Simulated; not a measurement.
# H₂Cl (doublet): from Hartree-Fock to the top rungs at distance H1–H2 along a hydrogen transfer = 0.880 Å, cc-pVDZ, part 2 of 2

Gaussian basis; cc-pVDZ, core rule «outside noble gas», up to 5 orbitals frozen. Earlier steps stand in the parts before.

## (14) CASSCF and NEVPT2, 9 electrons in 6 orbitals

in.yaml reads:

```yaml
crystal:
  periodic: [false, false, false]
  atoms:
    - {symbol: H, position_ang: [0.000000, 0.000000, -1.097000]}
    - {symbol: H, position_ang: [0.000000, 0.000000, -0.217000]}
    - {symbol: Cl, position_ang: [0.000000, 0.000000, 1.314000]}
basis:
  gaussian: {orbitals: cc-pVDZ}
magnetization: {spin_polarized: false, initial_magnetization: 1}
correlation: {method: sc_nevpt2, electrons: outside_noble_gas, active_space: {window: {electrons: 9, orbitals: 6}, shells: [{species: Cl, l: s, shell: 3}, {species: Cl, l: p, shell: 3}, {species: H, l: s, shell: 1}]}}
```

On the command line:

```
$ dft run in.yaml --threads 1 --pin off --events-out ev --progress --plain --max-ram 5632MiB --backend cpu
```

Output:

```text
Functional definition: HF
  name "HF"
  cite "Fock, Z. Phys. 61, 126 (1930) doi:10.1007/BF01340294"
  parent pbe
  exchange = exact_x
  correlation = 0
473 factors; integrals over basis functions are off by at most 2.4e-7 eV
mean field evaluation 1: about -12531.9009 eV, gradient 8.9e0 eV
mean field evaluation 2: about -12531.9013 eV, gradient 8.9e0 eV
mean field evaluation 4: about -12532.3787 eV, gradient 7.1e-1 eV
mean field evaluation 8: about -12532.3896 eV, gradient 1.0e-2 eV
mean field evaluation 16: about -12531.1148 eV, gradient 4.5e-3 eV
mean field evaluation 32: about -12532.3896 eV, gradient 1.8e-6 eV
mean field -12532.38956952 eV, -460.5568219211 hartree, gradient 1.8e-6 eV, S^2 0.750000; 3 other end points of the search recorded, 0 dependent functions left out
reference -12532.38956952 eV, -460.5568219211 hartree; 10, 9 occupied and 18, 19 virtual orbitals, 473 factors
state -12533.19628080 eV, -460.5864680137 hartree
state -12533.19628080 eV, -460.5864680137 hartree; corrected -12536.55333420 eV, -460.7098374507 hartree
Total energy: -12536.55333420 eV, -460.7098374507 hartree
Checks for a lower state left out: starts, orbital_swaps
```

Run time: 0.31 s. Hardware: 1 thread of AMD EPYC 7R13, shared host.

From the report: 32 determinants; active occupations 2.00, 2.00, 2.00, 1.97, 1.00, 0.04.

## (15) Full CI

in.yaml reads:

```yaml
crystal:
  periodic: [false, false, false]
  atoms:
    - {symbol: H, position_ang: [0.000000, 0.000000, -1.097000]}
    - {symbol: H, position_ang: [0.000000, 0.000000, -0.217000]}
    - {symbol: Cl, position_ang: [0.000000, 0.000000, 1.314000]}
basis:
  gaussian: {orbitals: cc-pVDZ}
magnetization: {spin_polarized: false, initial_magnetization: 1}
correlation: {method: fci, electrons: outside_noble_gas}
```

On the command line:

```
$ dft run in.yaml --threads 2 --pin off --events-out ev --progress --plain --max-ram 16896MiB --backend cuda --devices 0, --max-vram 18GiB
```

Output (excerpt; [...] marks lines left out):

```text
Functional definition: HF
  name "HF"
  cite "Fock, Z. Phys. 61, 126 (1930) doi:10.1007/BF01340294"
  parent pbe
[...]
473 factors; integrals over basis functions are off by at most 2.4e-7 eV
[...]
mean field -12532.38956952 eV, -460.5568219211 hartree, gradient 1.8e-6 eV, S^2 0.750000; 3 other end points of the search recorded, 0 dependent functions left out
determinant -12532.38956952 eV, -460.5568219211 hartree, with singles and doubles -12537.43077291 eV, -460.7420827285 hartree
determinant -12531.11477520 eV, -460.5099740941 hartree, with singles and doubles -12535.89546873 eV, -460.6856613409 hartree
5 core orbitals not correlated: weight in the atoms' cores, before any rotation towards them, 1.000 or more for the frozen orbitals, at most 0.000 for the correlated occupied ones
reference -12532.38956952 eV, -460.5568219211 hartree; 5, 4 occupied and 18, 19 virtual orbitals, 473 factors
state -12537.52518342 eV, -460.7455522508 hartree
Total energy: -12537.52518342 eV, -460.7455522508 hartree
```

Wall time 8.5 s (1 × H100 (card shared with other runs) with 2 threads of AMD EPYC 7R13, shared host); peak host memory 0.89 GiB.

From the report: 74,488,220 determinants, symmetry A1.

## (16) Natural occupations

Natural occupations of the FCI state about the gap (report; correlated orbitals 1 to 10): 1.979, 1.964, 1.964, 1.948, 0.998, 0.036, 0.014, 0.014, 0.014, 0.014. The count of effectively unpaired electrons, Σ n²(2 − n)², is 1.03; a single determinant of this spin has 1.

## (17) The ladder

The yardstick is full CI for this spin, exact in this basis with these frozen cores. Rows without a time come out of other runs: HF, MP2 and CCSD of CCSD(T), CCSDT of CCSDT(Q), CASSCF and MRCISD of the multireference runs.

Differences are taken before rounding.

```tsv
method	energy from the lowest RHF (meV)	from FCI (meV)	time
RHF	0.0	+5135.6	
UHF	-307.6	+4828.1	
RMP2	-4467.3	+668.3	
UMP2	-4412.9	+722.7	
CISD	-4798.8	+336.8	0.77 s
RCCSD	-5041.2	+94.4	
UCCSD	-5046.3	+89.3	
RCCSD(T)	-5118.3	+17.4	0.67 s
UCCSD(T)	-5117.8	+17.8	0.75 s
BCCD(T)	-5117.9	+17.8	0.76 s
RCCSDT	-5128.0	+7.6	
UCCSDT	-5128.4	+7.2	
RCCSDT(Q)	-5135.1	+0.6	4.4 s
UCCSDT(Q)	-5135.1	+0.5	3.6 s
RCCSDTQ	-5135.4	+0.2	9.5 s (GPU)
UCCSDTQ	-5135.6	+0.1	10 s (GPU)
CASSCF pair	-754.4	+4381.2	
NEVPT2 pair	-4546.6	+589.1	0.49 s
MRCISD pair	-4888.6	+247.0	
MRCISD+Q pair	-5134.9	+0.7	0.56 s
CASSCF valence	-806.7	+4328.9	
NEVPT2 valence	-4163.8	+971.8	0.31 s
MRCISD valence	-4895.1	+240.5	
MRCISD+Q valence	-5134.5	+1.1	1.1 s
FCI	-5135.6	0	8.5 s (GPU)
```

Some runs used a GPU and others CPU threads alone; cost is compared among the CPU runs only.

Among the levels timed on like hardware, those that no quicker one beats, quickest first: NEVPT2 valence (0.31 s, +971.8 meV); NEVPT2 pair (0.49 s, +589.1 meV); MRCISD+Q pair (0.56 s, +0.7 meV); UCCSDT(Q) (3.6 s, +0.5 meV). Runs this short are mostly start-up, so their order is noise.

## (18) Summary of results

What follows sums up all 2 parts.

```
                         quantity                                                                                                                 value
         FCI below the RHF energy                                                                                                            -5.1356 eV
                    RMP2 from FCI                                                                                                            +668.3 meV
                    UMP2 from FCI                                                                                                            +722.7 meV
                   RCCSD from FCI                                                                                                             +94.4 meV
                RCCSD(T) from FCI                                                                                                             +17.4 meV
                UCCSD(T) from FCI                                                                                                             +17.8 meV
               RCCSDT(Q) from FCI                                                                                                              +0.6 meV
               UCCSDT(Q) from FCI                                                                                                              +0.5 meV
             NEVPT2 pair from FCI                                                                                                            +589.1 meV
           MRCISD+Q pair from FCI                                                                                                              +0.7 meV
          NEVPT2 valence from FCI                                                                                                            +971.8 meV
levels within 1 kcal/mol (43 meV)  RCCSD(T), UCCSD(T), BCCD(T), RCCSDT, UCCSDT, RCCSDT(Q), UCCSDT(Q), RCCSDTQ, UCCSDTQ, MRCISD+Q pair, MRCISD+Q valence
                    T1 diagnostic                                                                                                                 0.021
   effectively unpaired electrons                                                                                                                  1.03
```

What this shows: RCCSD(T) lands +17.4 meV from the yardstick (0.3 % of the correlation energy). One determinant dominates. Of the multireference levels listed MRCISD+Q pair comes nearest in total energy (+0.7 meV), which doesn't show that its space is the better one. These misses are within one basis, not against nature; the frozen cores of restricted and unrestricted runs differ, which can shift their rows.
